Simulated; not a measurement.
### Question
ZnCu2SnS4 in space group I-4 (No. 82; Pearson symbol tI16) is relaxed with the unnamed program at the HSE06 level (PAW). What lattice parameters of the conventional cell result?

### Answer
a = 5.452 Å, c = 10.881 Å.

### Question
Give the free coordinates with the occupied sites.

### Answer
In one choice of origin and axes:

| atom | site | symmetry | x | y | z |
|---|---|---|---|---|---|
| Cu | 2a | -4.. | 0.0000 | 0.0000 | 0.0000 |
| Cu | 2c | -4.. | 0.0000 | 0.5000 | 0.2500 |
| Zn | 2d | -4.. | 0.5000 | 0.0000 | 0.2500 |
| Sn | 2b | -4.. | 0.0000 | 0.0000 | 0.5000 |
| S | 8g | 1 | 0.2547 | 0.2582 | 0.3721 |

### Question
Is it a metal or does it have a gap at this level?

### Answer
A gap of 1.44 eV, direct.

Measured, for comparison: c (Å) 10.871 [temperature not stated; as given in S. Poyyapakkam Ramkumar, Y. Gillet, A. Miglio et al., Physical review. B. (2016), arXiv:1610.05678] against 10.881. The calculation is for a static lattice.

The HSE06 relaxation kept the symmetry of its start. No spin polarisation was allowed. The hybrid was solved on a coarse mesh, the path and, where they were found, the r²SCAN edge points; its band edges are the extreme levels among these. Spin–orbit coupling is left out wherever it is not named.

Potentials: the later of the program's two PAW sets.
